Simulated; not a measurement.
In r²SCAN (plane waves, PAW), AlNi in the CsCl type structure (Pm-3m) relaxes to a = 2.863 Å. Against the elements it lies at -0.68 eV/atom, with no fitted shifts.

Electronic character: metallic (no gap). The magnetic state found is non-magnetic (starting moments vanished).

The bulk modulus is 176 GPa. Bader charges are Al +1.88, Ni -1.88 e.

Measured, for comparison: a (Å) 2.882 [static lattice; 0 K; as given in H. Levämäki, M. P. J. Punkkinen, K. Kokko et al., Physical Review B (2014), arXiv:1402.3671] against 2.863; B₀ (GPa) 156 [room temperature; as given in arXiv:1910.09660] against 176; ΔH_f (eV/atom) -0.64 [room temperature; 298 K; as given in Amanda Wang, Ryan Kingsbury, Matthew McDermott et al., Scientific Reports (2021), doi:10.1038/s41598-021-94550-5] against -0.68. The calculation is for a static lattice.

The cell was relaxed with r²SCAN under the symmetry of its start. The workflow began spin-polarised and lost its moments. The references are the lowest solids computed at this level, not always the standard phases.

Potentials: the later of the program's two PAW sets.
